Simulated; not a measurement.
In LDA (plane waves, PAW), Mo in the bcc (W type) structure (Im-3m) relaxes to a = 3.111 Å.

Electronic character: metallic (no gap).

An equation-of-state fit gives a bulk modulus of 294 GPa. The relaxed-ion elastic constants in GPa are C11 = 511, C12 = 183, C44 = 106. The elastic constants imply a Debye temperature near 466 K.

Measured, for comparison: a (Å) 3.141 [static lattice; 0 K; as given in Daniel Mejia-Rodriguez, S. B. Trickey, Physical review. B. (2018), arXiv:1807.09216] against 3.111; B₀ (GPa) 265 [static lattice; 0 K; as given in Vázquez-Parga, Fernández-Martínez, Viñes, J. Chem. Theory Comput. (2023), doi:10.1021/acs.jctc.3c00612] against 294; C11 (GPa) 478 [0 K or low temperature; 0 K; as given in X. Gong, A. Dal Corso, The Journal of Chemical Physics (2024), arXiv:2406.16634] against 511. The calculation is for a static lattice.

The LDA relaxation kept the symmetry of its start. The run is not spin-polarised. As this level gives no gap, shear constants depend on the k-mesh and smearing (Fermi–Dirac, 0.1 eV here). Scalar-relativistic: spin–orbit coupling is off unless named, which matters more the heavier the elements.

Potentials: the later of the program's two PAW sets.
